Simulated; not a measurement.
**Question.** Pb (fcc (Cu type), space group No. 225) is relaxed with plane-wave PAW PBE+D3(BJ). What lattice parameters of the conventional cell result?

**Answer.** a = 4.959 Å.

Measured, for comparison: a (Å) 4.902 [static lattice; 0 K; as given in Gábor I. Csonka, John P. Perdew, Adrienn Ruzsinszky et al., Physical Review B (2009), arXiv:0903.4037] against 4.959. The calculation is for a static lattice.

Space group Fm-3m (fcc (Cu type)). The PBE+D3(BJ) relaxation kept the symmetry of its start. The pairwise dispersion correction was not fitted to metals. Spin–orbit coupling is left out wherever it is not named.

Potentials: the earlier of the program's two PAW sets.
